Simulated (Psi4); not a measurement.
# CHFO (formyl fluoride) at wB97X/def2-TZVPP, part 2 of 2

Psi4 1.11.

## (3) The doublet cation: energy and forces at U-wB97X/def2-TZVPP

run.py

```python
import psi4

psi4.set_memory(2200000000)
psi4.set_num_threads(1)
psi4.core.set_output_file('output.dat', False)

geom = psi4.geometry("""
1 2
O
C 1 1.173986
F 2 1.335797 1 122.88018
H 2 1.097018 1 127.78898 3 179.99978
symmetry c1
no_reorient
no_com
""")

psi4.set_options({
    'basis': 'def2-TZVPP',
    'reference': 'uks',
    'puream': True,
    'e_convergence': 1e-09,
    'd_convergence': 1e-08,
    'scf_type': 'pk',
    'dft_radial_points': 99,
    'dft_spherical_points': 590,
    'maxiter': 100,
})

result, w = psi4.gradient("wb97x", molecule=geom, return_wfn=True)
psi4.oeprop(w, "MULLIKEN_CHARGES", "WIBERG_LOWDIN_INDICES", "LOWDIN_CHARGES")
print('gradient / Eh bohr^-1')
print(result.np.round(6))
print(f'energy = {w.energy():.10f} Eh')
for k, v in sorted(psi4.core.scalar_variables().items()):
    print(f'{k:45s} {v:18.10f}')
```

The run is started by

```
python run.py
```

output.dat:

```text
gradient() will perform analytic gradient computation.

   => Loading Basis Set <=

    Name: DEF2-TZVPP
    Role: ORBITAL
    Keyword: BASIS

         ---------------------------------------------------------
                                   SCF
                              UKS Reference
                        1 Threads,   2098 MiB Core
         ---------------------------------------------------------

  ==> Geometry <==

    Molecular point group: c1
    Full point group: C1

    Geometry (in Angstrom), charge = 1, multiplicity = 2:

       Center              X                  Y                   Z               Mass
    ------------   -----------------  -----------------  -----------------  -----------------
         O           -0.000000069892     0.425800716875    -1.083925068698    15.994914619570
         C           -0.000000069892     0.425800716875     0.090060931302    12.000000000000
         F           -0.000000069892    -0.696011904741     0.815243713221    18.998403162730
         H            0.000003258933     1.292744292690     0.762264270082     1.007825032230

  Running in c1 symmetry.

  Rotational constants: A =      3.07776  B =      0.39583  C =      0.35072 [cm^-1]
  Rotational constants: A =  92268.81731  B =  11866.66432  C =  10514.40936 [MHz]
  Nuclear repulsion =   67.665483232900357

  Charge       = 1
  Multiplicity = 2
  Electrons    = 23
  Nalpha       = 12
  Nbeta        = 11

  ==> Algorithm <==

  SCF Algorithm Type is PK.
  DIIS enabled.
  MOM disabled.
  Fractional occupation disabled.
  Guess Type is SAD.
  Energy threshold   = 1.00e-09
  Density threshold  = 1.00e-08
  Integral threshold = 1.00e-12

  ==> Primary Basis <==

  Basis Set: DEF2-TZVPP
    Blend: DEF2-TZVPP
    Number of shells: 39
    Number of basis functions: 107
    Number of Cartesian functions: 123
    Spherical Harmonics?: true
    Max angular momentum: 3

  ==> DFT Potential <==

   => LibXC <=

    Version 7.1.2

   => Composite Functional: WB97X <=

    wB97X Hyb-GGA Exchange-Correlation Functional

    Deriv               =              1
    GGA                 =           TRUE
    Meta                =          FALSE

    Exchange Hybrid     =           TRUE
    MP2 Hybrid          =          FALSE

   => Exchange-Correlation Functionals <=

    1.0000   wB97X range-separated functional

   => Exact (HF) Exchange <=

    0.8423            HF,LR [omega = 0.3000]
    0.1577               HF

   => LibXC Density Thresholds  <==

    XC_HYB_GGA_XC_WB97X:  1.00E-14

   => Molecular Quadrature <=

    Radial Scheme          =       TREUTLER
    Pruning Scheme         =           NONE
    Nuclear Scheme         =       TREUTLER

    Blocking Scheme        =         OCTREE
    BS radius alpha        =              1
    Pruning alpha          =              1
    Radial Points          =             99
    Spherical Points       =            590
    Total Points           =         225591
    Total Blocks           =           1681
    Max Points             =            256
    Max Functions          =            106
    Weights Tolerance      =       1.00E-15

  ==> Integral Setup <==

  Using in-core PK algorithm.
   Calculation information:
      Number of atoms:                   4
      Number of AO shells:              39
      Number of primitives:             68
      Number of atomic orbitals:       123
      Number of basis functions:       107

      Integral cutoff                 1.00e-12
      Number of threads:                 1

  Performing in-core PK
  Using 50086593 doubles for integral storage.
  We computed 292206 shell quartets total.
  Whereas there are 304590 unique shell quartets.

  Computing range-separated integrals for PK
  We computed 292206 wK shell quartets total.
  Whereas there are 304590 wK unique shell quartets.

  ==> DiskJK: Disk-Based J/K Matrices <==

    J tasked:                  Yes
    K tasked:                  Yes
    wK tasked:                 Yes
    Omega:               3.000E-01
    Memory [MiB]:             1000
    Schwarz Cutoff:          1E-12

  Cached 50.0% of DFT collocation blocks in 0.291 [GiB].

  Minimum eigenvalue in the overlap matrix is 6.8005995943E-04.
  Reciprocal condition number of the overlap matrix is 1.1462088514E-04.
    Using symmetric orthogonalization.

  ==> Pre-Iterations <==

  SCF Guess: Superposition of Atomic Densities via on-the-fly atomic UHF (no occupation information).

   -------------------------
    Irrep   Nso     Nmo
   -------------------------
     A        107     107
   -------------------------
    Total     107     107
   -------------------------

  ==> Iterations <==

                        Total Energy        Delta E     RMS |[F,P]|

   @UKS iter SAD:  -213.23149257018096   -2.13231e+02   0.00000e+00
   @UKS iter   1:  -213.26934349065613   -3.78509e-02   3.59342e-03 DIIS/ADIIS
   @UKS iter   2:  -213.26215635852475    7.18713e-03   4.60514e-03 DIIS/ADIIS
   @UKS iter   3:  -213.34407402227046   -8.19177e-02   5.43206e-04 DIIS/ADIIS
   @UKS iter   4:  -213.34763483554053   -3.56081e-03   5.04887e-04 DIIS/ADIIS
   @UKS iter   5:  -213.34978924246704   -2.15441e-03   2.00374e-04 DIIS/ADIIS
   @UKS iter   6:  -213.35105912036343   -1.26988e-03   1.20044e-04 DIIS/ADIIS
   @UKS iter   7:  -213.35191641607187   -8.57296e-04   4.93892e-05 DIIS
   @UKS iter   8:  -213.35203461676056   -1.18201e-04   2.02972e-05 DIIS
   @UKS iter   9:  -213.35205506239262   -2.04456e-05   7.23901e-06 DIIS
   @UKS iter  10:  -213.35205738654372   -2.32415e-06   3.46656e-06 DIIS
   @UKS iter  11:  -213.35205779918266   -4.12639e-07   1.26868e-06 DIIS
   @UKS iter  12:  -213.35205783709335   -3.79107e-08   4.44552e-07 DIIS
   @UKS iter  13:  -213.35205784112765   -4.03429e-09   1.07965e-07 DIIS
   @UKS iter  14:  -213.35205784142101   -2.93369e-10   3.87507e-08 DIIS
   @UKS iter  15:  -213.35205784144645   -2.54374e-11   1.39264e-08 DIIS
   @UKS iter  16:  -213.35205784144910   -2.64322e-12   5.58497e-09 DIIS
  Energy and wave function converged.

  ==> Post-Iterations <==

   Electrons on quadrature grid:
      Nalpha   =   11.9999999690 ; deviation = -3.097e-08
      Nbeta    =   10.9999999856 ; deviation = -1.442e-08
      Ntotal   =   22.9999999546 ; deviation = -4.539e-08

   @Spin Contamination Metric:   7.343395743E-03
   @S^2 Expected:                7.500000000E-01
   @S^2 Observed:                7.573433957E-01
   @S   Expected:                5.000000000E-01
   @S   Observed:                5.000000000E-01

    Orbital Energies [Eh]
    ---------------------

    Alpha Occupied:

       1A    -25.117384     2A    -19.701551     3A    -10.797210
       4A     -1.727380     5A     -1.650272     6A     -1.127123
       7A     -1.054962     8A     -1.013826     9A     -0.976270
      10A     -0.883607    11A     -0.869641    12A     -0.851317

    Alpha Virtual:

      13A     -0.279685    14A     -0.094213    15A     -0.064346
      16A     -0.035870    17A      0.047385    18A      0.076264
      19A      0.120842    20A      0.215215    21A      0.241686
      22A      0.272215    23A      0.310947    24A      0.330853
      25A      0.373077    26A      0.423060    27A      0.475480
      28A      0.522206    29A      0.574302    30A      0.592610
      31A      0.617510    32A      0.728338    33A      0.755006
      34A      0.788744    35A      0.861239    36A      1.034928
      37A      1.139435    38A      1.165690    39A      1.176159
      40A      1.235900    41A      1.328291    42A      1.475697
      43A      1.570757    44A      1.666133    45A      1.705139
      46A      1.887097    47A      1.891335    48A      1.959912
      49A      2.079198    50A      2.130770    51A      2.195606
      52A      2.314695    53A      2.349985    54A      2.470079
      55A      2.538602    56A      2.596473    57A      2.642608
      58A      2.649256    59A      2.679183    60A      2.813007
      61A      2.815677    62A      2.820873    63A      2.985227
      64A      3.076216    65A      3.124548    66A      3.146313
      67A      3.304945    68A      3.412778    69A      3.439843
      70A      3.491559    71A      3.544624    72A      3.637106
      73A      3.658724    74A      4.004602    75A      4.033542
      76A      4.332227    77A      4.473882    78A      4.581156
      79A      4.740301    80A      4.841478    81A      4.851320
      82A      4.948452    83A      5.312244    84A      5.423061
      85A      5.790052    86A      5.931560    87A      6.051995
      88A      6.068369    89A      6.195264    90A      6.411512
      91A      6.470890    92A      6.632413    93A      6.643984
      94A      6.687723    95A      6.790250    96A      6.865146
      97A      7.009461    98A      7.186648    99A      7.577313
     100A      8.079284   101A      8.175346   102A      8.489230
     103A      8.670664   104A      8.723825   105A     23.017196
     106A     43.238132   107A     56.637117

    Beta Occupied:

       1A    -25.114548     2A    -19.684049     3A    -10.798532
       4A     -1.712093     5A     -1.600993     6A     -1.104233
       7A     -1.002614     8A     -0.983126     9A     -0.964333
      10A     -0.854678    11A     -0.850076

    Beta Virtual:

      12A     -0.477395    13A     -0.275278    14A     -0.084996
      15A     -0.054272    16A     -0.024063    17A      0.046088
      18A      0.077717    19A      0.131520    20A      0.227642
      21A      0.244787    22A      0.282739    23A      0.316031
      24A      0.340479    25A      0.374274    26A      0.432371
      27A      0.477029    28A      0.523627    29A      0.580267
      30A      0.594320    31A      0.621350    32A      0.733813
      33A      0.756928    34A      0.791690    35A      0.874073
      36A      1.052870    37A      1.136807    38A      1.166766
      39A      1.178097    40A      1.238116    41A      1.361880
      42A      1.482461    43A      1.576925    44A      1.687221
      45A      1.737255    46A      1.890766    47A      1.898866
      48A      1.965331    49A      2.096377    50A      2.135443
      51A      2.211678    52A      2.332954    53A      2.365461
      54A      2.476080    55A      2.566008    56A      2.597487
      57A      2.645946    58A      2.664202    59A      2.676922
      60A      2.818114    61A      2.823379    62A      2.839599
      63A      2.997525    64A      3.081738    65A      3.140706
      66A      3.153061    67A      3.314513    68A      3.414224
      69A      3.450869    70A      3.495847    71A      3.550273
      72A      3.651904    73A      3.664379    74A      4.022067
      75A      4.049947    76A      4.346528    77A      4.493690
      78A      4.602439    79A      4.765102    80A      4.872672
      81A      4.906963    82A      4.981190    83A      5.354202
      84A      5.465600    85A      5.806560    86A      6.016121
      87A      6.102583    88A      6.155109    89A      6.235970
      90A      6.429622    91A      6.531217    92A      6.636465
      93A      6.644901    94A      6.711261    95A      6.796866
      96A      6.879423    97A      7.020164    98A      7.199538
      99A      7.594253   100A      8.082108   101A      8.178550
     102A      8.500135   103A      8.682077   104A      8.739067
     105A     23.015258   106A     43.264358   107A     56.640271

    Final Occupation by Irrep:
              A
    DOCC [    11 ]
    SOCC [     1 ]
    NA   [    12 ]
    NB   [    11 ]

  @UKS Final Energy:  -213.35205784144910

   => Energetics <=

    Nuclear Repulsion Energy =             67.6654832329003568
    One-Electron Energy =                -419.7674268456773916
    Two-Electron Energy =                 156.3426574800793674
    DFT Exchange-Correlation Energy =     -17.5927717087513997
    Empirical Dispersion Energy =           0.0000000000000000
    VV10 Nonlocal Energy =                  0.0000000000000000
    Total Energy =                       -213.3520578414490956

  UHF NO Occupations:
  HONO-2 :   10  A 1.9985929
  HONO-1 :   11  A 1.9985514
  HONO-0 :   12  A 1.0000000
  LUNO+0 :   13  A 0.0014486
  LUNO+1 :   14  A 0.0014071
  LUNO+2 :   15  A 0.0005084
  LUNO+3 :   16  A 0.0001736

Computation Completed

Properties will be evaluated at   0.000000,   0.000000,   0.000000 [a0]

Properties computed using the SCF density matrix

 Multipole Moments:

 ------------------------------------------------------------------------------------
     Multipole            Electronic (a.u.)      Nuclear  (a.u.)        Total (a.u.)
 ------------------------------------------------------------------------------------

 L = 1.  Multiply by 2.5417464519 to convert [e a0] to [Debye]
 Dipole X            :         -0.0000021            0.0000031            0.0000011
 Dipole Y            :         -0.7478469            1.8705401            1.1226932
 Dipole Z            :          0.1825844           -0.0596724            0.1229120
 Magnitude           :                                                    1.1294014

 ------------------------------------------------------------------------------------

	total time  =         51 seconds =       0.85 minutes

         ------------------------------------------------------------
                                   SCF GRAD
         ------------------------------------------------------------

  ==> Geometry <==

    Molecular point group: c1
    Full point group: C1

    Geometry (in Angstrom), charge = 1, multiplicity = 2:

       Center              X                  Y                   Z               Mass
    ------------   -----------------  -----------------  -----------------  -----------------
         O           -0.000000069892     0.425800716875    -1.083925068698    15.994914619570
         C           -0.000000069892     0.425800716875     0.090060931302    12.000000000000
         F           -0.000000069892    -0.696011904741     0.815243713221    18.998403162730
         H            0.000003258933     1.292744292690     0.762264270082     1.007825032230

  Nuclear repulsion =   67.665483232900357

  ==> Basis Set <==

  Basis Set: DEF2-TZVPP
    Blend: DEF2-TZVPP
    Number of shells: 39
    Number of basis functions: 107
    Number of Cartesian functions: 123
    Spherical Harmonics?: true
    Max angular momentum: 3

  ==> DirectJKGrad: Integral-Direct SCF Gradients <==

    Gradient:                    1
    J tasked:                  Yes
    K tasked:                  Yes
    wK tasked:                 Yes
    Omega:               3.000E-01
    Integrals threads:           1
    Schwarz Cutoff:          1E-12

  ==> DFT Potential <==

   => LibXC <=

    Version 7.1.2

   => Composite Functional: WB97X <=

    wB97X Hyb-GGA Exchange-Correlation Functional

    Deriv               =              1
    GGA                 =           TRUE
    Meta                =          FALSE

    Exchange Hybrid     =           TRUE
    MP2 Hybrid          =          FALSE

   => Exchange-Correlation Functionals <=

    1.0000   wB97X range-separated functional

   => Exact (HF) Exchange <=

    0.8423            HF,LR [omega = 0.3000]
    0.1577               HF

   => LibXC Density Thresholds  <==

    XC_HYB_GGA_XC_WB97X:  1.00E-14

   => Molecular Quadrature <=

    Radial Scheme          =       TREUTLER
    Pruning Scheme         =           NONE
    Nuclear Scheme         =       TREUTLER

    Blocking Scheme        =         OCTREE
    BS radius alpha        =              1
    Pruning alpha          =              1
    Radial Points          =             99
    Spherical Points       =            590
    Total Points           =         225591
    Total Blocks           =           1681
    Max Points             =            256
    Max Functions          =            106
    Weights Tolerance      =       1.00E-15

  -Total Gradient:
     Atom            X                  Y                   Z
    ------   -----------------  -----------------  -----------------
       1        0.000000117634    -0.002367925068     0.066817736865
       2       -0.000000349091     0.059197142058    -0.113102405439
       3        0.000000129089    -0.040155823455     0.039047436789
       4        0.000000102356    -0.016690123395     0.007219283041

	total time  =         23 seconds =       0.38 minutes

Properties will be evaluated at   0.000000,   0.000000,   0.000000 [a0]
OEProp: No title given, name of density matrix used for the following properties is 'SCF alpha density'
  Mulliken Charges: (a.u.)
   Center  Symbol    Alpha    Beta     Spin     Total
       1     O     4.31341  3.43423  0.87919  0.25236
       2     C     2.73571  2.80376 -0.06805  0.46053
       3     F     4.53470  4.43127  0.10343  0.03403
       4     H     0.41618  0.33075  0.08543  0.25307

   Total alpha = 12.00000, Total beta = 11.00000, Total charge =  1.00000

  Lowdin Charges: (a.u.)
   Center  Symbol    Alpha    Beta     Spin     Total
       1     O     4.07458  3.30273  0.77185  0.62270
       2     C     3.07947  2.99672  0.08276 -0.07619
       3     F     4.36706  4.27876  0.08829  0.35418
       4     H     0.47889  0.42179  0.05710  0.09931

  Total alpha = 12.00000, Total beta = 11.00000, Total charge =  1.00000

  Wiberg Bond Indices using Orthogonal Lowdin Orbitals:

  Total Bond Index:
  Irrep: 1 Size: 4 x 4

                 1                   2                   3                   4

    1     0.00000000000000     2.54278771796220     0.19294380379061     0.15783049251229
    2     2.54278771796220     0.00000000000000     1.89800604379729     0.88562536466954
    3     0.19294380379061     1.89800604379729     0.00000000000000     0.09129803967771
    4     0.15783049251229     0.88562536466954     0.09129803967771     0.00000000000000

  Alpha Contribution:
  Irrep: 1 Size: 4 x 4

                 1                   2                   3                   4

    1     0.00000000000000     1.33753091603145     0.07931511860736     0.05923340820371
    2     1.33753091603145     0.00000000000000     0.94300725841690     0.47422539782015
    3     0.07931511860736     0.94300725841690     0.00000000000000     0.04631145114356
    4     0.05923340820371     0.47422539782015     0.04631145114356     0.00000000000000

  Beta Contribution:
  Irrep: 1 Size: 4 x 4

                 1                   2                   3                   4

    1     0.00000000000000     1.20525680193076     0.11362868518325     0.09859708430858
    2     1.20525680193076     0.00000000000000     0.95499878538039     0.41139996684939
    3     0.11362868518325     0.95499878538039     0.00000000000000     0.04498658853414
    4     0.09859708430858     0.41139996684939     0.04498658853414     0.00000000000000

  Atomic Valences:

 #  #
 Irrep: 1
      1:    2.893562014265103
      2:    5.326419126429031
      3:    2.182247887265603
      4:    1.134753896859539
```

The script printed:

```text
gradient / Eh bohr^-1
[[ 0.       -0.002368  0.066818]
 [-0.        0.059197 -0.113102]
 [ 0.       -0.040156  0.039047]
 [ 0.       -0.01669   0.007219]]
energy = -213.3520578414 Eh
CURRENT ENERGY                                   -213.3520578414
CURRENT REFERENCE ENERGY                         -213.3520578414
DD SOLVATION ENERGY                                 0.0000000000
DFT FUNCTIONAL TOTAL ENERGY                      -213.3520578414
DFT TOTAL ENERGY                                 -213.3520578414
DFT VV10 ENERGY                                     0.0000000000
DFT XC ENERGY                                     -17.5927717088
GRID ELECTRONS ALPHA                               11.9999999690
GRID ELECTRONS BETA                                10.9999999856
GRID ELECTRONS TOTAL                               22.9999999546
NUCLEAR REPULSION ENERGY                           67.6654832329
ONE-ELECTRON ENERGY                              -419.7674268457
PCM POLARIZATION ENERGY                             0.0000000000
PE ENERGY                                           0.0000000000
SCF ITERATION ENERGY                             -213.3520578414
SCF ITERATIONS                                     16.0000000000
SCF TOTAL ENERGY                                 -213.3520578414
TWO-ELECTRON ENERGY                               156.3426574801
XC GRID RADIAL POINTS                              99.0000000000
XC GRID SPHERICAL POINTS                          590.0000000000
XC GRID TOTAL POINTS                           225591.0000000000
```

It took 77 s on 1 thread of AMD EPYC 7R43 (Zen 3), shared host; peak memory 0.87 GiB.

## (4) Results

The summary covers parts 1 to 2.

Level: wB97X/def2-TZVPP.

| quantity | value |
| --- | --- |
| singlet CHFO: total energy | -213.81295 Eh |
| singlet CHFO: dipole moment | 2.15 D |
| singlet CHFO: HOMO energy | -12.03 eV |
| singlet CHFO: LUMO energy | 1.57 eV |
| singlet CHFO: HOMO–LUMO gap | 13.60 eV |
| doublet cation: total energy | -213.35206 Eh |
| doublet cation: HOMO energy (highest over α and β) | -23.13 eV |
| doublet cation: LUMO energy (lowest over α and β) | -12.99 eV |
| doublet cation: ⟨S²⟩ | 0.757 |
| doublet cation: largest force on an atom | 6.564 eV/Å |
| vertical ionisation energy (to the doublet cation) | 12.542 eV |

**Reading.** Removing an electron at fixed nuclei costs 12.54 eV (1210 kJ/mol). The negative HOMO energy of the first species, 12.03 eV, lies 0.52 eV below that difference. At wB97X/def2-TZVPP: Experiment gives 2.02 D for the dipole moment (NIST CCCBDB), so the computed value is 0.13 D (6 %) too high.
